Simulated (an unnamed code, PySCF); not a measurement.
Species: methanedithione, CS$_{2}$, net charge 0, singlet state. SMILES: S=C=S
Structure (B3LYP-D3(BJ)/def2-TZVP (unnamed code) minimum search):
```xyz
3

S      0.0000     0.0000    -1.5527
C      0.0000     0.0000     0.0000
S      0.0000     0.0000     1.5527
```
Charge 0, spin multiplicity 1.

Wanted: enthalpy of formation at 298 K, in kcal/mol. Conventions: non-relativistic; 6-311+G** with 5d, 6d on Na to Ar in the unnamed code; no spin-orbit coupling; dispersion terms only where a functional's name holds one; UHF or UKS for open shells. Ab initio and DFT rows: single points at B3LYP-D3(BJ) geometries (unnamed code), with unscaled harmonic terms from B3LYP/6-31G* at its own minima, enthalpies of formation by atomisation with measured atoms.

```json
[
 {"species": "S=C=S", "coefficient": "+1", "E at B3LYP/6-311+G** (unnamed code), Eh": "-834.55324", "E at M06-2X/def2-TZVPD (PySCF), Eh": "-834.47907", "H(298 K) - E, kcal/mol": "6.88"},
 {"species": "C atom", "coefficient": "-1", "E at B3LYP/6-311+G** (unnamed code), Eh": "-37.85727", "E at M06-2X/def2-TZVPD (PySCF), Eh": "-37.84258", "H(298 K) - E, kcal/mol": "-"},
 {"species": "S atom", "coefficient": "-2", "E at B3LYP/6-311+G** (unnamed code), Eh": "-398.13360", "E at M06-2X/def2-TZVPD (PySCF), Eh": "-398.09479", "H(298 K) - E, kcal/mol": "-"}
]
```

The atoms take no thermal term, since their enthalpies of formation at 0 K are used: the result is the sum of coefficient times E, plus the molecule's thermal term, plus number times (enthalpy of formation minus H(298) - H(0)) over the atoms. Measured values of the atoms (G2/97 table in ASE), kcal/mol:

```
atom  number  enthalpy of formation of the gas at 0 K  H(298) - H(0) of the element's standard state
----  ------  ---------------------------------------  ---------------------------------------------
C          1                                   169.98                                           0.25
S          2                                    65.66                                           1.05
```

Measured values: G2/97 table in ASE (Curtiss et al.); they hold spin-orbit and core effects, anharmonicity.  Value to compare with, the measured value: 28.0 kcal/mol. 1 Eh = 627.5095 kcal/mol.

Work the quantity out at each level, and compare with the measured value.


- B3LYP/6-311+G**: the sum of coefficient times E is -0.42877 Eh, or -269.06 kcal/mol; the thermal terms add 6.88; the atoms' measured terms add 298.95. Result: 36.8 kcal/mol. Its error against the measured value is 8.8 kcal/mol.
- M06-2X/def2-TZVPD: the sum of coefficient times E is -0.44691 Eh, or -280.44 kcal/mol; the thermal terms add 6.88; the atoms' measured terms add 298.95. Result: 25.4 kcal/mol. Its error against the measured value is -2.6 kcal/mol.
